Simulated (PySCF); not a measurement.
# NO+: bond curves at several levels of theory

One job finds the state of NO+, follows it along the bond with each method and fits the curves.

Program: PySCF 2.14.0. Level of theory: N def2-TZVPPD, O def2-TZVPPD, no relativity. These are calculated values, not measurements.

## 1. The job

A driver script around PySCF takes these settings:

```yaml
atoms: N, O
charge: 1
basis: N def2-TZVPPD, O def2-TZVPPD
Hamiltonian: no relativity
basis_functions: 77
electrons_treated: 14
masses_in_u: 14.0031, 15.9949
levels: PBE0, PBE, r²SCAN, BLYP, B3LYP, B97-3, PW91, BHandHLYP, CAM-B3LYP, HF, MP2, SCS-MP2, CCSD, CCSD(T)
grid: 80 radial by 434 angular points
occupations: held fixed by the projection of orbital angular momentum
dissociation_limit: N + O+, each in its ground configuration
starting_distance_in_angstrom: 1.355
values_of_2S_to_try: 0, 2, 4
```

Started as:

```console
$ OMP_NUM_THREADS=1 python dia.py task.json out
```

Further steps of the session: First curve: PBE0; Excited determinants; PBE (GGA); r²SCAN (meta-GGA); BLYP (GGA); B3LYP; B97-3 (global hybrid GGA); PW91; BHandHLYP; CAM-B3LYP (range-separated hybrid); RHF (mean field); Correlated methods on the Hartree–Fock reference.

Q: Predict the outcome of this session. Wanted: for each run, Re; ωe; De; μ.

The runs gave:

Lowest PBE0 solution found, without spin–orbit coupling: ¹Σ⁺ (singlet), closed shell. State 2 has its PBE0 minimum 6.61 eV higher. The other levels ran on the lowest alone.

| level | Re (Å) | ωe (cm⁻¹) | De (eV) | μ (D) |
| --- | --- | --- | --- | --- |
| RHF | 1.026 | 2843 | 5.44 | -0.53 |
| RHF-MP2 | 1.081 | 2164 | 11.10 | n/a |
| RHF-SCS-MP2 | 1.076 | 2233 | 11.15 | n/a |
| RHF-CCSD | 1.059 | 2471 | 10.06 | n/a |
| RHF-CCSD(T) | 1.068 | 2362 | 10.48 | n/a |
| PBE | 1.070 | 2363 | 12.02 | -0.33 |
| PW91 | 1.069 | 2366 | 11.99 | -0.33 |
| BLYP | 1.071 | 2337 | 11.86 | -0.35 |
| r²SCAN | 1.059 | 2454 | 10.73 | -0.35 |
| B3LYP | 1.056 | 2484 | 11.18 | -0.38 |
| PBE0 | 1.054 | 2529 | 10.94 | -0.37 |
| B97-3 | 1.054 | 2528 | 11.11 | -0.38 |
| BHandHLYP | 1.041 | 2656 | 9.90 | -0.43 |
| CAM-B3LYP | 1.052 | 2536 | 11.14 | -0.38 |
| measured | 1.06322 | 2376.42 | n/a | n/a |

De is counted to N + O+ in their ground configurations. A positive dipole points from N to O; in an ion it is taken about the centre of mass and does not tell which atom is negative.

Measured values: Huber and Herzberg, Constants of Diatomic Molecules, 1979.

Differences from the measured constants:

| level | Re (mÅ) | ωe (%) |
| --- | --- | --- |
| RHF | -37 | +19.7 |
| RHF-MP2 | +18 | -8.9 |
| RHF-SCS-MP2 | +13 | -6.0 |
| RHF-CCSD | -4 | +4.0 |
| RHF-CCSD(T) | +5 | -0.6 |
| PBE | +7 | -0.6 |
| PW91 | +5 | -0.4 |
| BLYP | +8 | -1.7 |
| r²SCAN | -4 | +3.3 |
| B3LYP | -7 | +4.5 |
| PBE0 | -9 | +6.4 |
| B97-3 | -10 | +6.4 |
| BHandHLYP | -23 | +11.8 |
| CAM-B3LYP | -11 | +6.7 |

In words: Against the measured constants, the bond length is nearest at RHF-CCSD and r²SCAN (-4 mÅ) and farthest at RHF (-37 mÅ); the wavenumber is nearest at PW91 (-0.4 %) and farthest at RHF (+19.7 %). Hartree–Fock falls on the short and stiff side, its usual fault. PBE gives a bond that is too long and too soft, as GGAs tend to. Among the levels with a De in the table, it runs from 5.44 eV (RHF) to 12.02 eV (PBE).

Correlated steps freeze 2 core orbitals.

**Sources of the measured values.**

From Huber and Herzberg, Constants of Diatomic Molecules, 1979, for the gas: bond length Re 1.06322 Å; harmonic wavenumber ωe 2376.42 cm⁻¹.
